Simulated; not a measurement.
**Question.** RbBr (rock salt, Fm-3m) is relaxed with r²SCAN (plane waves, PAW). What lattice parameters of the conventional cell result?

**Answer.** a = 6.926 Å.

**Question.** Is it a metal or does it have a gap at this level?

**Answer.** A gap of 4.89 eV, direct.

Measured, for comparison: gap (eV) 7.20 [temperature not stated; as given in arXiv:cond-mat/9809176] against 4.89; a (Å) 6.822 [0 K or low temperature; as given in Klaus Doll, Hermann Stoll, Physical review. B, Condensed matter (1998), arXiv:cond-mat/9801031] against 6.926. The calculation is for a static lattice.

The r²SCAN relaxation kept the symmetry of its start. Spin–orbit coupling is left out.

Potentials: the later of the program's two PAW sets.
